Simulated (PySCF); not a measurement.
C2H6O, triplet, at the geometry of the source list (a higher spin typed on purpose: for a closed-shell molecule this is an excited state) (in this run its highest filled SCF level lies above zero, so its values depend strongly on the basis, on diffuse functions most of all); PySCF with M06/6-31G.

PySCF was given this input:
```python
from pyscf import gto, scf, dft

mol = gto.Mole()
mol.atom = '''
    C     1.16640000    0.05490000   -0.08030000
    O    -0.03540000    0.25290000   -0.77830000
    C    -1.17010000   -0.02840000   -0.00110000
    H     1.26910000   -0.98730000    0.24800000
    H     1.22750000    0.70680000    0.80050000
    H     1.97150000    0.29950000   -0.76960000
    H    -1.17600000   -1.07450000    0.33100000
    H    -2.03540000    0.15660000   -0.63370000
    H    -1.21760000    0.61960000    0.88340000
'''
mol.basis = '6-31g'
mol.spin = 2
mol.verbose = 4
mol.build()

mf = dft.UKS(mol)
mf.xc = 'm06'
mf.grids.radi_method = dft.radi.delley
mf.kernel()
```

Output, abridged:

```
PySCF version 2.14.0

[INPUT] verbose = 4
[INPUT] num. atoms = 9
[INPUT] num. electrons = 26
[INPUT] charge = 0
[INPUT] spin (= nelec alpha-beta = 2S) = 2
[INPUT] symmetry False subgroup None
[INPUT] Mole.unit = angstrom
[INPUT] Symbol           X                Y                Z      unit          X                Y                Z       unit  Magmom
[INPUT]  1 C      1.166400000000   0.054900000000  -0.080300000000 AA    2.204176551693   0.103745964239  -0.151745007803 Bohr   0.0
[INPUT]  2 O     -0.035400000000   0.252900000000  -0.778300000000 AA   -0.066896304810   0.477911736903  -1.470773842749 Bohr   0.0
[INPUT]  3 C     -1.170100000000  -0.028400000000  -0.001100000000 AA   -2.211168538354  -0.053668221938  -0.002078698737 Bohr   0.0
[INPUT]  4 H      1.269100000000  -0.987300000000   0.248000000000 AA    2.398251424686  -1.865726602783   0.468652078892 Bohr   0.0
[INPUT]  5 H      1.227500000000   0.706800000000   0.800500000000 AA    2.319638817904   1.335658424843   1.512725762714 Bohr   0.0
[INPUT]  6 H      1.971500000000   0.299500000000  -0.769600000000 AA    3.725595054580   0.565972974307  -1.454333225465 Bohr   0.0
[INPUT]  7 H     -1.176000000000  -1.074500000000   0.331000000000 AA   -2.222317922489  -2.030510720845   0.625499347231 Bohr   0.0
[INPUT]  8 H     -2.035400000000   0.156600000000  -0.633700000000 AA   -3.846348553940   0.295931111107  -1.197519445137 Bohr   0.0
[INPUT]  9 H     -1.217600000000   0.619600000000   0.883400000000 AA   -2.300930529270   1.170874306781   1.669384058441 Bohr   0.0

nuclear repulsion = 84.1888614678707
number of shells = 27
number of NR pGTOs = 90
number of NR cGTOs = 39
basis = 6-31g
ecp = {}

******** <class 'pyscf.dft.uks.UKS'> ********
method = UKS
initial guess = minao
damping factor = 0
level_shift factor = 0
DIIS = <class 'pyscf.scf.diis.CDIIS'>
diis_start_cycle = 1
diis_space = 8
diis_damp = 0
SCF conv_tol = 1e-09
SCF conv_tol_grad = None
SCF max_cycles = 50
direct_scf = True
direct_scf_tol = 1e-13
number electrons alpha = 14  beta = 12
XC library pyscf.dft.libxc version 7.1.2
    S. Lehtola, C. Steigemann, M. J. T. Oliveira, and M. A. L. Marques,  SoftwareX 7, 1–5 (2018)
XC functionals = m06
    Y. Zhao and D. G. Truhlar,  Theor. Chem. Acc. 120, 215 (2008)
    Y. Zhao and D. G. Truhlar,  Theor. Chem. Acc. 120, 215 (2008)
radial grids: B. Delley radial grids. Ref. JCP 104, 9848 (1996); DOI:10.1063/1.471749. log2 algorithm
becke partition: Becke, JCP 88, 2547 (1988); DOI:10.1063/1.454033
pruning grids: <function nwchem_prune>
grids dens level: 3
symmetrized grids: False
atomic radii adjust function: <function treutler_atomic_radii_adjust>
small_rho_cutoff = 0
Set gradient conv threshold to 3.16228e-05
tot grids = 109808
init E= -155.044817261228

cycle= 1 E= -154.55705379233  delta_E= 0.488  |g|= 0.188  |ddm|= 4.38

cycle= 2 E= -154.542402802654  delta_E= 0.0147  |g|= 0.296  |ddm|= 1.32

cycle= 3 E= -154.580456552028  delta_E= -0.0381  |g|= 0.0326  |ddm|= 1.18

cycle= 4 E= -154.581237092255  delta_E= -0.000781  |g|= 0.0258  |ddm|= 0.231

cycle= 5 E= -154.581673195533  delta_E= -0.000436  |g|= 0.00428  |ddm|= 0.122

cycle= 6 E= -154.581758142612  delta_E= -8.49e-05  |g|= 0.00193  |ddm|= 0.172

cycle= 7 E= -154.581771771356  delta_E= -1.36e-05  |g|= 0.00106  |ddm|= 0.0782

cycle= 8 E= -154.581774497321  delta_E= -2.73e-06  |g|= 0.000288  |ddm|= 0.0377

cycle= 9 E= -154.581774809833  delta_E= -3.13e-07  |g|= 0.000123  |ddm|= 0.017

cycle= 10 E= -154.581774821262  delta_E= -1.14e-08  |g|= 4.95e-05  |ddm|= 0.00135

cycle= 11 E= -154.58177482432  delta_E= -3.06e-09  |g|= 3.06e-06  |ddm|= 0.00135

cycle= 12 E= -154.581774824343  delta_E= -2.3e-11  |g|= 5.75e-07  |ddm|= 0.000134

Extra cycle  E= -154.581774824343  delta_E= -5.68e-13  |g|= 2.76e-07  |ddm|= 8.92e-06
converged SCF energy = -154.581774824343  <S^2> = 2.0036137  2S+1 = 3.0024082
```
